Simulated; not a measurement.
B20 (FeSi-type) RuSi was calculated with PBE (PAW).

Run with plane-wave cutoff 520 eV, 8×8×8 k mesh, Fermi–Dirac smearing 0.01 eV, no spin polarisation, scalar-relativistic PAW data made under PBE.

Cell (relaxed at this level):

```yaml
crystal:
  lattice:
    - [4.73571, 0.00000, 0.00000]
    - [0.00000, 4.73571, 0.00000]
    - [0.00000, 0.00000, 4.73571]
  atoms:
    - { symbol: Si, position: [0.16242, 0.33758, 0.66242] }
    - { symbol: Si, position: [0.66242, 0.16242, 0.33758] }
    - { symbol: Si, position: [0.83758, 0.83758, 0.83758] }
    - { symbol: Si, position: [0.33758, 0.66242, 0.16242] }
    - { symbol: Ru, position: [0.87079, 0.62921, 0.37079] }
    - { symbol: Ru, position: [0.37079, 0.87079, 0.62921] }
    - { symbol: Ru, position: [0.12921, 0.12921, 0.12921] }
    - { symbol: Ru, position: [0.62921, 0.37079, 0.87079] }
```

Task: Estimate the band gap, smallest direct gap on the k points sampled and direct gap at Γ that the calculation returns.

Result: 
band gap: 0.22 eV
smallest direct gap on the k points sampled: 0.33 eV
direct gap at Γ: 1.31 eV

Measured, for comparison: band gap 0.28 ± 0.03 eV (temperature not stated, no zero-point or thermal correction, resistivity; middle of the range; as tabulated in Tomczak (2018), arXiv:1802.07220).

Spin–orbit coupling is not included.

Static lattice: no zero-point or thermal effects.

The result took very roughly 5 core-minutes.
